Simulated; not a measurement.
## Enthalpy of formation of some main-group oxides

Method: r²SCAN (PAW). References are measured values at room or unstated temperature, uncorrected, so that the deviations hold thermal and zero-point effects besides the level's error.

Values in eV/atom.

```csv
solid,reference,r²SCAN,deviation (eV/atom)
stishovite (SiO2),-3.029†,-2.879,+0.150
"CdCO3 (R-3c, No. 167)",-1.556,-1.508,+0.048
rutile PbO2,-0.948,-0.963,-0.015
"NaIO3 (Pnma, No. 62)",-0.999†,-0.956,+0.043
"BiOCl (P4/nmm, No. 129)",-1.268†,-1.415,-0.147
rock-salt SrO,-3.068,-2.979,+0.089
```

Over these 6 solids the mean deviation is +0.028 eV/atom, the mean absolute deviation 0.082 eV/atom (median 0.069 eV/atom), and the worst case stishovite (SiO2) at +0.150 eV/atom (its reference is marked and can be at fault), while the 3 unmarked rows have a mean absolute deviation of 0.051 eV/atom; the value is above the reference in 4 of 6 cases.

Spin–orbit coupling is left out, also for the solids with elements from indium on (rutile PbO2, NaIO3, BiOCl); its size isn't shown.

† marks references with one source in our tables, § those from which another value on file, of any temperature, differs by over 15 %.

Differences are worked out from the printed values.

The solid named is at each level's own relaxed cell; a reference phase can be a single point on another level's cell. Caveats: the relaxation could not lower the start's symmetry, so the cell can be a saddle point above a distorted one (NaIO3). The program's density-functional and Hartree–Fock values are scalar-relativistic unless marked +SOC, with PAW data made under PBE.

Not in this set, of the main-group oxides with a reference value in our tables and a result at some level: 34 for a reference of another kind, counted apart; 24 for no value at r²SCAN (not run, a failed fit, an unstable or unbound cell, or a value held back for tests). These can be a level's worst cases. At least 41 more with a reference value are held back for tests. BiOCl is a layered crystal, and r²SCAN was run without a dispersion correction.

References as tabulated in the CRC Handbook; Friedrich et al. (2018), arXiv:1811.08952; Holland et al. (2018), doi:10.1093/petrology/egy048.

The program is a first-principles code.
